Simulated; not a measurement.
According to DFT-PBE with PAW potentials, Cu$_{3}$Pt in the Cu3Au type structure (Pm-3m) relaxes to a = 3.728 Å. Cu has 12 nearest neighbours from 2.64 Å (cuboctahedral); Pt has 12 nearest neighbours from 2.64 Å (cuboctahedral). Its formation energy from the elements is -137 meV/atom, with no fitted shifts.

Electronic character: metallic (no gap).

Measured, for comparison: ΔH_f (eV/atom) -0.11 [room temperature; 298 K; as given in Amanda Wang, Ryan Kingsbury, Matthew McDermott et al., Scientific Reports (2021), doi:10.1038/s41598-021-94550-5] against -0.14. The calculation is for a static lattice.

The first step of the workflow began from a Materials Project structure, measured or hypothetical; the Crystallography Open Database files this formula in space group No. 221, but the cells were not matched. Its standing as an ambient phase is unchecked. Symmetry was held in the PBE relaxation; whether a distortion lowers the energy is not shown. The run is not spin-polarised. The references are the lowest solids computed at this level, not always the standard phases. Spin–orbit coupling is left out wherever it is not named.

Potentials: the later of the program's two PAW sets.
